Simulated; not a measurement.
With PBE (plane waves, PAW), AlRu in the CsCl type structure (Pm-3m) relaxes to a = 3.004 Å. Its formation energy from the elements is -0.64 eV/atom, with no fitted shifts.

Electronic character: metallic (no gap). Gap from PBE with spin–orbit coupling: none (metallic).

An equation-of-state fit gives a bulk modulus of 203 GPa.

Measured, for comparison: ΔH_f (eV/atom) -0.64 [room temperature; 298 K; as given in Amanda Wang, Ryan Kingsbury, Matthew McDermott et al., Scientific Reports (2021), doi:10.1038/s41598-021-94550-5] against -0.64. The calculation is for a static lattice.

The PBE relaxation kept the symmetry of its start. No spin polarisation was allowed. The references are the lowest solids computed at this level, not always the standard phases. Scalar-relativistic: spin–orbit coupling is off unless named, which matters more the heavier the elements.

Potentials: the later of the program's two PAW sets.
